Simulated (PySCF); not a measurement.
**LiAl⁻: changing the method**

Aim: see what other levels and later steps give for LiAl⁻.

The runs use PySCF 2.14.0; method and basis as typed in the scripts.

4 further runs of the same task are left out: 4 that didn't finish.

## Step 1: The system as given

LiAl⁻: 2 atoms, charge -1, spin multiplicity 2.

No contacts short enough for the rule that draws bonds.

## Step 2: The run that the others are compared with

Contents of input.py:

```python
from pyscf import gto, scf
from pyscf.hessian import thermo

mol = gto.M(
    atom='Li 0 0 0; Al 0 0 2.58',
    basis='cc-pvdz',
    charge=-1,
    spin=1,
    verbose=4,
)
mf = scf.UHF(mol)
mf = mf.density_fit(auxbasis='def2-universal-jkfit')
mf.kernel()
hess = mf.Hessian().kernel()
print('wavenumber (cm^-1) =', thermo.harmonic_analysis(mol, hess)['freq_wavenumber'].round(1))
mf.dip_moment()
print('orbital energies (hartree):', [e[max(0, n-3):n+3].round(4) for e, n in zip(mf.mo_energy, mol.nelec)])
```

Run with:

```console
> OMP_NUM_THREADS=1 python input.py
```

The program printed:

```text
PySCF version 2.14.0

[INPUT] verbose = 4
[INPUT] num. atoms = 2
[INPUT] num. electrons = 17
[INPUT] charge = -1
[INPUT] spin (= nelec alpha-beta = 2S) = 1
[INPUT] symmetry False subgroup None
[INPUT] Mole.unit = angstrom
[INPUT] Symbol           X                Y                Z      unit          X                Y                Z       unit  Magmom
[INPUT]  1 Li     0.000000000000   0.000000000000   0.000000000000 AA    0.000000000000   0.000000000000   0.000000000000 Bohr   0.0
[INPUT]  2 Al     0.000000000000   0.000000000000   2.580000000000 AA    0.000000000000   0.000000000000   4.875493401378 Bohr   0.0

nuclear repulsion = 7.99919039762791
number of shells = 10
number of NR pGTOs = 67
number of NR cGTOs = 32
basis = cc-pvdz
ecp = {}

******** <class 'pyscf.df.df_jk.DFUHF'> ********
method = DFUHF
initial guess = minao
damping factor = 0
level_shift factor = 0
DIIS = <class 'pyscf.scf.diis.CDIIS'>
diis_start_cycle = 1
diis_space = 8
diis_damp = 0
SCF conv_tol = 1e-09
SCF conv_tol_grad = None
SCF max_cycles = 50
direct_scf = False
number electrons alpha = 9  beta = 8
Set gradient conv threshold to 3.16228e-05
******** <class 'pyscf.df.df.DF'> ********
auxbasis = def2-universal-jkfit
init E= -249.233267512717

[... the frontier-level lines of each cycle are left out ...]

cycle= 1 E= -249.289760238294  delta_E= -0.0565  |g|= 0.0596  |ddm|= 0.808
cycle= 2 E= -249.300030306033  delta_E= -0.0103  |g|= 0.026  |ddm|= 0.292
cycle= 3 E= -249.301789620939  delta_E= -0.00176  |g|= 0.0105  |ddm|= 0.104
cycle= 4 E= -249.302478588209  delta_E= -0.000689  |g|= 0.00648  |ddm|= 0.074
cycle= 5 E= -249.302881105775  delta_E= -0.000403  |g|= 0.00791  |ddm|= 0.0369
cycle= 6 E= -249.302251109935  delta_E= 0.00063  |g|= 0.00454  |ddm|= 0.0623
cycle= 7 E= -249.30211909798  delta_E= 0.000132  |g|= 0.00196  |ddm|= 0.055
cycle= 8 E= -249.3021665572  delta_E= -4.75e-05  |g|= 0.000972  |ddm|= 0.0298
cycle= 9 E= -249.3021802101  delta_E= -1.37e-05  |g|= 0.000484  |ddm|= 0.0135
cycle= 10 E= -249.302183765935  delta_E= -3.56e-06  |g|= 0.000176  |ddm|= 0.00999
cycle= 11 E= -249.302184073626  delta_E= -3.08e-07  |g|= 7.87e-05  |ddm|= 0.00317
cycle= 12 E= -249.302184131455  delta_E= -5.78e-08  |g|= 4.58e-05  |ddm|= 0.00114
cycle= 13 E= -249.302184150819  delta_E= -1.94e-08  |g|= 2e-05  |ddm|= 0.000856
cycle= 14 E= -249.30218415374  delta_E= -2.92e-09  |g|= 7.25e-06  |ddm|= 0.000323
cycle= 15 E= -249.30218415409  delta_E= -3.5e-10  |g|= 2.93e-06  |ddm|= 6.47e-05
Extra cycle  E= -249.30218415413  delta_E= -3.97e-11  |g|= 2.13e-06  |ddm|= 1.55e-05
converged SCF energy = -249.30218415413  <S^2> = 0.7650873  2S+1 = 2.0150308
wavenumber (cm^-1) = [394.]

WARN: System has nonzero charge -1; the dipole moment is origin-dependent.
Location of origin: [0. 0. 0.]

Dipole moment(X, Y, Z, Debye):  0.00000, -0.00000, -6.05830
orbital energies (hartree): [array([-0.2533, -0.0367, -0.0144,  0.1477,  0.1551,  0.1756]), array([-2.2665, -0.207 , -0.0069,  0.1529,  0.1559,  0.1646])]
```

Run time: 3.3 s. Hardware: 1 thread of Arm Neoverse N1, shared host; peak memory 0.16 GiB.

Base result: E(SCF) = -249.302184 Eh, 15 cycles, ⟨S²⟩ = 0.765, wavenumbers 394 cm⁻¹.

The bond length is a typed value, not an optimised one, so the wavenumber is not that of the minimum. The dipole of an ion depends on the origin.

## Step 3: Scan (UKS)

Variant 1 changes functional: none (Hartree–Fock) → scan; SCF type: UHF → UKS; step after the SCF: frequency → analyze.

Contents of input.py:

```python
from pyscf import gto, dft

mol = gto.M(
    atom='Li 0 0 0; Al 0 0 2.58',
    basis='cc-pvdz',
    charge=-1,
    spin=1,
    verbose=4,
)
mf = dft.UKS(mol, xc='scan')
mf = mf.density_fit(auxbasis='def2-universal-jkfit')
mf.kernel()
mf.analyze()
print('orbital energies (hartree):', [e[max(0, n-3):n+3].round(4) for e, n in zip(mf.mo_energy, mol.nelec)])
```

Run with:

```console
> OMP_NUM_THREADS=1 python input.py
```

The program printed:

```text
[... 20 set-up lines left out, the same as in an earlier log ...]
******** <class 'pyscf.df.df_jk.DFUKS'> ********
method = DFUKS
[... 12 set-up lines left out, the same as in an earlier log ...]
XC library pyscf.dft.libxc version 7.0.0
    S. Lehtola, C. Steigemann, M. J.T. Oliveira, and M. A.L. Marques.,  SoftwareX 7, 1–5 (2018)
XC functionals = scan
    J. Sun, A. Ruzsinszky, and J. P. Perdew.,  Phys. Rev. Lett. 115, 036402 (2015)
    J. Sun, A. Ruzsinszky, and J. P. Perdew.,  Phys. Rev. Lett. 115, 036402 (2015)
radial grids:
    Treutler-Ahlrichs [JCP 102, 346 (1995); DOI:10.1063/1.469408] (M4) radial grids
[... 1 set-up line left out, the same as in an earlier log ...]
becke partition: Becke, JCP 88, 2547 (1988); DOI:10.1063/1.454033
pruning grids: <function nwchem_prune>
grids dens level: 3
symmetrized grids: False
atomic radii adjust function: <function treutler_atomic_radii_adjust>
small_rho_cutoff = 0
[... 1 set-up line left out, the same as in an earlier log ...]
tot grids = 32904
init E= -249.875040240403

[... the frontier-level lines of each cycle are left out ...]

cycle= 1 E= -249.845111668423  delta_E= 0.0299  |g|= 0.136  |ddm|= 0.86
cycle= 2 E= -249.633178314258  delta_E= 0.212  |g|= 0.27  |ddm|= 1.42
cycle= 3 E= -249.881726508954  delta_E= -0.249  |g|= 0.0697  |ddm|= 1.23
cycle= 4 E= -249.896556275149  delta_E= -0.0148  |g|= 0.0317  |ddm|= 0.394
cycle= 5 E= -249.897324153144  delta_E= -0.000768  |g|= 0.0244  |ddm|= 0.0987
cycle= 6 E= -249.89871967914  delta_E= -0.0014  |g|= 0.0132  |ddm|= 0.0628
cycle= 7 E= -249.899443760307  delta_E= -0.000724  |g|= 0.0104  |ddm|= 0.0787
cycle= 8 E= -249.898824809816  delta_E= 0.000619  |g|= 0.0104  |ddm|= 0.0863
cycle= 9 E= -249.898634699656  delta_E= 0.00019  |g|= 0.00602  |ddm|= 0.136
cycle= 10 E= -249.89867523111  delta_E= -4.05e-05  |g|= 0.00493  |ddm|= 0.00942
cycle= 11 E= -249.898749038389  delta_E= -7.38e-05  |g|= 0.000561  |ddm|= 0.0177
cycle= 12 E= -249.898749937294  delta_E= -8.99e-07  |g|= 0.000255  |ddm|= 0.00246
cycle= 13 E= -249.898750102025  delta_E= -1.65e-07  |g|= 8.54e-05  |ddm|= 0.00323
cycle= 14 E= -249.898750100554  delta_E= 1.47e-09  |g|= 7.69e-05  |ddm|= 0.00107
cycle= 15 E= -249.898750119232  delta_E= -1.87e-08  |g|= 4.09e-06  |ddm|= 0.000535
cycle= 16 E= -249.898750119176  delta_E= 5.58e-11  |g|= 3.74e-06  |ddm|= 7.75e-05
Extra cycle  E= -249.898750118523  delta_E= 6.53e-10  |g|= 1.59e-05  |ddm|= 7.27e-05
converged SCF energy = -249.898750118523  <S^2> = 0.76367355  2S+1 = 2.0136271
**** SCF Summaries ****
Total Energy =                        -249.898750118523367
Nuclear Repulsion Energy =               7.999190397627908
One-electron Energy =                 -365.414180426567270
Two-electron Energy =                  107.516239910415976
Two-electron Coulomb Energy =          128.087624710997687
DFT Exchange-Correlation Energy =      -20.571384800581718
**** MO energy ****
                             alpha | beta                alpha | beta
MO #1   energy= -55.624232332375   | -55.6226629480447  occ= 1 | 1
MO #2   energy= -3.89573232571132  | -3.89484277143698  occ= 1 | 1
MO #3   energy= -2.43641147548499  | -2.43550442329005  occ= 1 | 1
MO #4   energy= -2.43251659004408  | -2.42956996289618  occ= 1 | 1
MO #5   energy= -2.43019070082262  | -2.42951290889446  occ= 1 | 1
MO #6   energy= -1.74444908246456  | -1.74389030776022  occ= 1 | 1
MO #7   energy= -0.124366892152236 | -0.10526635311364  occ= 1 | 1
MO #8   energy= 0.0338128641592118 | 0.0387813182989994 occ= 1 | 1
MO #9   energy= 0.0360953201819955 | 0.060017228785526  occ= 1 | 0
MO #10  energy= 0.0554159393634113 | 0.0763518923968473 occ= 0 | 0
MO #11  energy= 0.0725371366966812 | 0.0874667915263011 occ= 0 | 0
MO #12  energy= 0.113160567758661  | 0.124641349507034  occ= 0 | 0
MO #13  energy= 0.119241771336821  | 0.139765808340073  occ= 0 | 0
MO #14  energy= 0.134571449935524  | 0.148277664110734  occ= 0 | 0
MO #15  energy= 0.207858590034767  | 0.217315932475125  occ= 0 | 0
MO #16  energy= 0.216555713230806  | 0.220977410976599  occ= 0 | 0
MO #17  energy= 0.218951904027732  | 0.227561156646068  occ= 0 | 0
MO #18  energy= 0.288809145958804  | 0.294942451491542  occ= 0 | 0
MO #19  energy= 0.36314041141596   | 0.358388158267724  occ= 0 | 0
MO #20  energy= 0.36457037264787   | 0.369676912387108  occ= 0 | 0
MO #21  energy= 0.365146260275295  | 0.385893418682838  occ= 0 | 0
MO #22  energy= 0.373835378107888  | 0.387528376594788  occ= 0 | 0
MO #23  energy= 0.377147190870697  | 0.389871990448493  occ= 0 | 0
MO #24  energy= 0.404408234983067  | 0.422521896857043  occ= 0 | 0
MO #25  energy= 0.416438609600124  | 0.438278058712644  occ= 0 | 0
MO #26  energy= 0.431916980306123  | 0.448163576095138  occ= 0 | 0
MO #27  energy= 0.459334888374193  | 0.490109576427604  occ= 0 | 0
MO #28  energy= 0.466836230740676  | 0.491623984356282  occ= 0 | 0
MO #29  energy= 0.593898874955281  | 0.600167556949488  occ= 0 | 0
MO #30  energy= 0.607518062911743  | 0.607754613992684  occ= 0 | 0
MO #31  energy= 0.61404875482367   | 0.624031753950355  occ= 0 | 0
MO #32  energy= 0.854228998354913  | 0.840537162240206  occ= 0 | 0

To work with the spin densities directly, `use mulliken_meta_spin()` only printing them here.

 ** Mulliken spin pop alpha/beta on meta-lowdin orthogonal AOs **
 ** Mulliken Spin Density (per AO)  **
spin_pop of  0 Li 1s        0.00001
spin_pop of  0 Li 2s        0.06119
spin_pop of  0 Li 3s        0.00338
spin_pop of  0 Li 2px       0.02131
spin_pop of  0 Li 2py       0.08567
spin_pop of  0 Li 2pz       0.00019
spin_pop of  0 Li 3px       0.00096
spin_pop of  0 Li 3py       0.00384
spin_pop of  0 Li 3pz      -0.00482
spin_pop of  0 Li 3dxy     -0.00017
spin_pop of  0 Li 3dyz      0.00006
spin_pop of  0 Li 3dz^2    -0.00025
spin_pop of  0 Li 3dxz      0.00002
spin_pop of  0 Li 3dx2-y2   -0.00009
spin_pop of  1 Al 1s        0.00000
spin_pop of  1 Al 2s        0.00001
spin_pop of  1 Al 3s        0.01095
spin_pop of  1 Al 4s        0.00146
spin_pop of  1 Al 2px       0.00000
spin_pop of  1 Al 2py       0.00001
spin_pop of  1 Al 2pz       0.00000
spin_pop of  1 Al 3px       0.17117
spin_pop of  1 Al 3py       0.68629
spin_pop of  1 Al 3pz      -0.06743
spin_pop of  1 Al 4px       0.00527
spin_pop of  1 Al 4py       0.02125
spin_pop of  1 Al 4pz      -0.00091
spin_pop of  1 Al 3dxy     -0.00082
spin_pop of  1 Al 3dyz      0.00333
spin_pop of  1 Al 3dz^2    -0.00225
spin_pop of  1 Al 3dxz      0.00083
spin_pop of  1 Al 3dx2-y2   -0.00047
 ** Mulliken Spin Density (per atom)  **
spin density of  0 Li =      0.17131
spin density of  1 Al =      0.82869
 ** Mulliken pop alpha/beta on meta-lowdin orthogonal AOs **
 ** Mulliken pop       alpha | beta **
pop of  0 Li 1s        0.99984 | 0.99983
pop of  0 Li 2s        0.55741 | 0.49621
pop of  0 Li 3s        0.00835 | 0.00496
pop of  0 Li 2px       0.02131 | 0.00000
pop of  0 Li 2py       0.08567 | 0.00000
pop of  0 Li 2pz       0.01379 | 0.01359
pop of  0 Li 3px       0.00096 | 0.00000
pop of  0 Li 3py       0.00384 | 0.00000
pop of  0 Li 3pz       0.02011 | 0.02493
pop of  0 Li 3dxy      0.00016 | 0.00033
pop of  0 Li 3dyz      0.00006 | 0.00000
pop of  0 Li 3dz^2     0.00096 | 0.00121
pop of  0 Li 3dxz      0.00002 | 0.00000
pop of  0 Li 3dx2-y2    0.00009 | 0.00018
pop of  1 Al 1s        1.00000 | 1.00000
pop of  1 Al 2s        0.99994 | 0.99994
pop of  1 Al 3s        0.95792 | 0.94696
pop of  1 Al 4s        0.01297 | 0.01151
pop of  1 Al 2px       0.99993 | 0.99993
pop of  1 Al 2py       0.99995 | 0.99994
pop of  1 Al 2pz       0.99995 | 0.99994
pop of  1 Al 3px       0.17121 | 0.00005
pop of  1 Al 3py       0.68632 | 0.00004
pop of  1 Al 3pz       0.42691 | 0.49434
pop of  1 Al 4px       0.00530 | 0.00003
pop of  1 Al 4py       0.02127 | 0.00002
pop of  1 Al 4pz       0.00100 | 0.00191
pop of  1 Al 3dxy      0.00029 | 0.00112
pop of  1 Al 3dyz      0.00333 | 0.00000
pop of  1 Al 3dz^2     0.00015 | 0.00240
pop of  1 Al 3dxz      0.00083 | 0.00000
pop of  1 Al 3dx2-y2    0.00016 | 0.00063
In total             9.00000 | 8.00000
 ** Mulliken atomic charges   ( Nelec_alpha | Nelec_beta ) **
charge of  0Li =     -0.25382  (     1.71256      1.54126 )
charge of  1Al =     -0.74618  (     7.28744      6.45874 )

WARN: System has nonzero charge -1; the dipole moment is origin-dependent.
Location of origin: [0. 0. 0.]

Dipole moment(X, Y, Z, Debye):  0.00000,  0.00000, -5.61799
orbital energies (hartree): [array([-0.1244,  0.0338,  0.0361,  0.0554,  0.0725,  0.1132]), array([-1.7439, -0.1053,  0.0388,  0.06  ,  0.0764,  0.0875])]
```

Wall time 6.2 s (1 thread of Arm Neoverse N1, shared host); peak memory 0.16 GiB.

Outcome: E(SCF) = -249.898750 Eh, ⟨S²⟩ = 0.764.

The bond length is a typed value, not an optimised one.

## Step 4: 0.5*hf+0.5*b88,lyp (UKS)

Variant 2 changes functional: none (Hartree–Fock) → 0.5*hf+0.5*b88,lyp; SCF type: UHF → UKS; step after the SCF: frequency → analyze.

Contents of input.py:

```python
from pyscf import gto, dft

mol = gto.M(
    atom='Li 0 0 0; Al 0 0 2.58',
    basis='cc-pvdz',
    charge=-1,
    spin=1,
    verbose=4,
)
mf = dft.UKS(mol, xc='0.5*hf+0.5*b88,lyp')
mf = mf.density_fit(auxbasis='def2-universal-jkfit')
mf.kernel()
mf.analyze()
print('orbital energies (hartree):', [e[max(0, n-3):n+3].round(4) for e, n in zip(mf.mo_energy, mol.nelec)])
```

Run with:

```console
> OMP_NUM_THREADS=1 python input.py
```

The program printed:

```text
[... 36 set-up lines left out, the same as in an earlier log ...]
XC functionals = 0.5*hf+0.5*b88,lyp
    A. D. Becke.,  Phys. Rev. A 38, 3098 (1988)
    C. Lee, W. Yang, and R. G. Parr.,  Phys. Rev. B 37, 785 (1988)
    B. Miehlich, A. Savin, H. Stoll, and H. Preuss.,  Chem. Phys. Lett. 157, 200 (1989)
[... 13 set-up lines left out, the same as in an earlier log ...]
init E= -249.84644916326

[... the frontier-level lines of each cycle are left out ...]

cycle= 1 E= -249.875921446245  delta_E= -0.0295  |g|= 0.0664  |ddm|= 0.761
cycle= 2 E= -249.88309672522  delta_E= -0.00718  |g|= 0.0492  |ddm|= 0.52
cycle= 3 E= -249.88789600325  delta_E= -0.0048  |g|= 0.0133  |ddm|= 0.169
cycle= 4 E= -249.888370087123  delta_E= -0.000474  |g|= 0.00402  |ddm|= 0.0547
cycle= 5 E= -249.888492018642  delta_E= -0.000122  |g|= 0.00264  |ddm|= 0.0257
cycle= 6 E= -249.888593487977  delta_E= -0.000101  |g|= 0.00296  |ddm|= 0.0201
cycle= 7 E= -249.888263326017  delta_E= 0.00033  |g|= 0.00146  |ddm|= 0.0859
cycle= 8 E= -249.888217087875  delta_E= 4.62e-05  |g|= 0.000532  |ddm|= 0.0485
cycle= 9 E= -249.888219626224  delta_E= -2.54e-06  |g|= 0.000133  |ddm|= 0.012
cycle= 10 E= -249.888219816624  delta_E= -1.9e-07  |g|= 4.17e-05  |ddm|= 0.00244
cycle= 11 E= -249.888219830789  delta_E= -1.42e-08  |g|= 9.5e-06  |ddm|= 0.000763
cycle= 12 E= -249.888219831292  delta_E= -5.03e-10  |g|= 4.15e-06  |ddm|= 0.000102
Extra cycle  E= -249.888219831349  delta_E= -5.74e-11  |g|= 3.24e-06  |ddm|= 2.75e-05
converged SCF energy = -249.888219831349  <S^2> = 0.7617203  2S+1 = 2.0116862
**** SCF Summaries ****
Total Energy =                        -249.888219831349033
Nuclear Repulsion Energy =               7.999190397627908
One-electron Energy =                 -365.532484893961225
Two-electron Energy =                  107.645074664984293
Two-electron Coulomb Energy =          128.219378389552759
DFT Exchange-Correlation Energy =      -20.574303724568466
**** MO energy ****
                             alpha | beta                alpha | beta
MO #1   energy= -56.8084309836294  | -56.8071664636633  occ= 1 | 1
MO #2   energy= -4.24694322464268  | -4.24538214030236  occ= 1 | 1
MO #3   energy= -2.70918557728579  | -2.70855551379079  occ= 1 | 1
MO #4   energy= -2.70902793633445  | -2.70547704186679  occ= 1 | 1
MO #5   energy= -2.705390829928    | -2.70216657266937  occ= 1 | 1
MO #6   energy= -1.99400379207169  | -1.99368694250961  occ= 1 | 1
MO #7   energy= -0.187432686109319 | -0.164599875541237 occ= 1 | 1
MO #8   energy= 0.00867493948032871 | 0.0106549626734048 occ= 1 | 1
MO #9   energy= 0.00905537655014242 | 0.107412366238158  occ= 1 | 0
MO #10  energy= 0.105669810055848  | 0.112422448746913  occ= 0 | 0
MO #11  energy= 0.112794827985422  | 0.118229448587896  occ= 0 | 0
MO #12  energy= 0.144123439984517  | 0.15798459245575   occ= 0 | 0
MO #13  energy= 0.157166423134508  | 0.160199662618859  occ= 0 | 0
MO #14  energy= 0.158326668949781  | 0.171169565764869  occ= 0 | 0
MO #15  energy= 0.248779754649972  | 0.249826410575451  occ= 0 | 0
MO #16  energy= 0.248979979086535  | 0.25187579463647   occ= 0 | 0
MO #17  energy= 0.253392161628629  | 0.258885330980762  occ= 0 | 0
MO #18  energy= 0.338163996841645  | 0.3406934930129    occ= 0 | 0
MO #19  energy= 0.415746582256338  | 0.414928767280951  occ= 0 | 0
MO #20  energy= 0.420720501548576  | 0.42552845177419   occ= 0 | 0
MO #21  energy= 0.426331252790193  | 0.437968790770337  occ= 0 | 0
MO #22  energy= 0.427050237967009  | 0.438015858363861  occ= 0 | 0
MO #23  energy= 0.427138731380869  | 0.438083431949465  occ= 0 | 0
MO #24  energy= 0.469604036592216  | 0.47450338749956   occ= 0 | 0
MO #25  energy= 0.474640040788746  | 0.479984761810636  occ= 0 | 0
MO #26  energy= 0.475023939536647  | 0.490478536227539  occ= 0 | 0
MO #27  energy= 0.526822575850236  | 0.545146648639746  occ= 0 | 0
MO #28  energy= 0.528175662751231  | 0.54580773076572   occ= 0 | 0
MO #29  energy= 0.645351714774183  | 0.647571884142724  occ= 0 | 0
MO #30  energy= 0.666082396510316  | 0.664461093071443  occ= 0 | 0
MO #31  energy= 0.666232261338981  | 0.678393434015796  occ= 0 | 0
MO #32  energy= 0.898919245056567  | 0.899303709318691  occ= 0 | 0

To work with the spin densities directly, `use mulliken_meta_spin()` only printing them here.

 ** Mulliken spin pop alpha/beta on meta-lowdin orthogonal AOs **
 ** Mulliken Spin Density (per AO)  **
spin_pop of  0 Li 1s        0.00001
spin_pop of  0 Li 2s        0.07046
spin_pop of  0 Li 3s        0.00202
spin_pop of  0 Li 2px       0.08547
spin_pop of  0 Li 2py       0.00660
spin_pop of  0 Li 2pz       0.00158
spin_pop of  0 Li 3px       0.00401
spin_pop of  0 Li 3py       0.00031
spin_pop of  0 Li 3pz      -0.00177
spin_pop of  0 Li 3dxy     -0.00003
spin_pop of  0 Li 3dyz      0.00000
spin_pop of  0 Li 3dz^2     0.00014
spin_pop of  0 Li 3dxz      0.00002
spin_pop of  0 Li 3dx2-y2   -0.00007
spin_pop of  1 Al 1s        0.00000
spin_pop of  1 Al 2s        0.00001
spin_pop of  1 Al 3s        0.01106
spin_pop of  1 Al 4s        0.00112
spin_pop of  1 Al 2px       0.00002
spin_pop of  1 Al 2py       0.00000
spin_pop of  1 Al 2pz      -0.00000
spin_pop of  1 Al 3px       0.81105
spin_pop of  1 Al 3py       0.06262
spin_pop of  1 Al 3pz      -0.08126
spin_pop of  1 Al 4px       0.02400
spin_pop of  1 Al 4py       0.00185
spin_pop of  1 Al 4pz      -0.00112
spin_pop of  1 Al 3dxy     -0.00006
spin_pop of  1 Al 3dyz      0.00029
spin_pop of  1 Al 3dz^2    -0.00194
spin_pop of  1 Al 3dxz      0.00375
spin_pop of  1 Al 3dx2-y2   -0.00016
 ** Mulliken Spin Density (per atom)  **
spin density of  0 Li =      0.16877
spin density of  1 Al =      0.83123
 ** Mulliken pop alpha/beta on meta-lowdin orthogonal AOs **
 ** Mulliken pop       alpha | beta **
pop of  0 Li 1s        0.99990 | 0.99989
pop of  0 Li 2s        0.58287 | 0.51242
pop of  0 Li 3s        0.00528 | 0.00326
pop of  0 Li 2px       0.08547 | 0.00000
pop of  0 Li 2py       0.00660 | 0.00000
pop of  0 Li 2pz       0.01120 | 0.00961
pop of  0 Li 3px       0.00401 | 0.00000
pop of  0 Li 3py       0.00031 | 0.00000
pop of  0 Li 3pz       0.01834 | 0.02010
pop of  0 Li 3dxy      0.00002 | 0.00004
pop of  0 Li 3dyz      0.00000 | 0.00000
pop of  0 Li 3dz^2     0.00078 | 0.00064
pop of  0 Li 3dxz      0.00002 | 0.00000
pop of  0 Li 3dx2-y2    0.00005 | 0.00012
pop of  1 Al 1s        1.00000 | 1.00000
pop of  1 Al 2s        0.99995 | 0.99995
pop of  1 Al 3s        0.95848 | 0.94743
pop of  1 Al 4s        0.01102 | 0.00990
pop of  1 Al 2px       0.99998 | 0.99996
pop of  1 Al 2py       0.99995 | 0.99995
pop of  1 Al 2pz       0.99997 | 0.99997
pop of  1 Al 3px       0.81107 | 0.00002
pop of  1 Al 3py       0.06265 | 0.00003
pop of  1 Al 3pz       0.40968 | 0.49094
pop of  1 Al 4px       0.02402 | 0.00002
pop of  1 Al 4py       0.00187 | 0.00002
pop of  1 Al 4pz       0.00160 | 0.00272
pop of  1 Al 3dxy      0.00013 | 0.00019
pop of  1 Al 3dyz      0.00029 | 0.00000
pop of  1 Al 3dz^2     0.00038 | 0.00232
pop of  1 Al 3dxz      0.00375 | 0.00000
pop of  1 Al 3dx2-y2    0.00035 | 0.00051
In total             9.00000 | 8.00000
 ** Mulliken atomic charges   ( Nelec_alpha | Nelec_beta ) **
charge of  0Li =     -0.26093  (     1.71485      1.54608 )
charge of  1Al =     -0.73907  (     7.28515      6.45392 )

WARN: System has nonzero charge -1; the dipole moment is origin-dependent.
Location of origin: [0. 0. 0.]

Dipole moment(X, Y, Z, Debye): -0.00000,  0.00000, -6.00441
orbital energies (hartree): [array([-0.1874,  0.0087,  0.0091,  0.1057,  0.1128,  0.1441]), array([-1.9937, -0.1646,  0.0107,  0.1074,  0.1124,  0.1182])]
```

Wall time 3.5 s (1 thread of Arm Neoverse N1, shared host).

Outcome: E(SCF) = -249.888220 Eh, 12 cycles, ⟨S²⟩ = 0.762.

The bond length is a typed value, not an optimised one.

(Continued in part 2 of 3.)
